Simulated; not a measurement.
LuPd3 (Cu3Au type, Pm-3m), PBE in a plane-wave PAW code, all energies at zero smearing, with the estimated change up to a 700 eV cutoff added, with one set of potentials and settings (totals compare only within such a set). Cell of 4 atoms (1 Lu, 3 Pd): -35654.503 eV.

```json
[
 {"element": "Lu", "reference phase": "P6_3/mmc, 2 atoms in the cell", "E (eV/atom)": "-14732.4262"},
 {"element": "Pd", "reference phase": "Fm-3m, 1 atoms in the cell", "E (eV/atom)": "-6972.8544"}
]
```

Formation energy per atom, worked out: (-35654.503 − 1×(-14732.4262) − 3×(-6972.8544))/4 = -0.878 eV/atom (-85 kJ per mol of atoms), at 0 K, without zero-point energy or fitted corrections.

Measured, for comparison: ΔH_f (eV/atom) -0.92 [room temperature; 298 K; as given in Amanda Wang, Ryan Kingsbury, Matthew McDermott et al., Scientific Reports (2021), doi:10.1038/s41598-021-94550-5] against -0.88. The calculation is for a static lattice.

The first step of the workflow began from a Materials Project structure, measured or hypothetical; the Crystallography Open Database files this formula in space group No. 221, but the cells were not matched. Whether it is the stable phase at ambient conditions was not checked. The PBE relaxation kept the symmetry of its start; its stability against distortions is not shown here. The run is not spin-polarised. The references are the lowest solids computed at this level, not always the standard phases. Scalar-relativistic: spin–orbit coupling is off unless named, which matters more the heavier the elements.

Potentials: the later of the program's two PAW sets.
